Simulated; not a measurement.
In the unnamed program at the PBE level (PAW), Ru in the hcp (Mg type) structure (P6_3/mmc) relaxes to a = 2.721 Å, c = 4.295 Å. Ru has 12 nearest neighbours from 2.66 Å (anticuboctahedral).

Electronic character: metallic (no gap). Gap from PBE with spin–orbit coupling: none (metallic).

An equation-of-state fit gives a bulk modulus of 312 GPa.

Measured, for comparison: V (Å³/atom) 13.45 [static lattice; 0 K; as given in K. Lejaeghere, V. Van Speybroeck, G. Van Oost et al., Critical reviews in solid state and materials sciences (2013), arXiv:1204.2733] against 13.77; B₀ (GPa) 318 [static lattice; 0 K; as given in Vázquez-Parga, Fernández-Martínez, Viñes, J. Chem. Theory Comput. (2023), doi:10.1021/acs.jctc.3c00612] against 312. The calculation is for a static lattice.

Symmetry was held in the PBE relaxation. The run is not spin-polarised. Axis ratios of metals converge slowly with the k-mesh, so a and c are less sure than the volume. Scalar-relativistic: spin–orbit coupling is off unless named, which matters more the heavier the elements.

Potentials: the earlier of the program's two PAW sets.
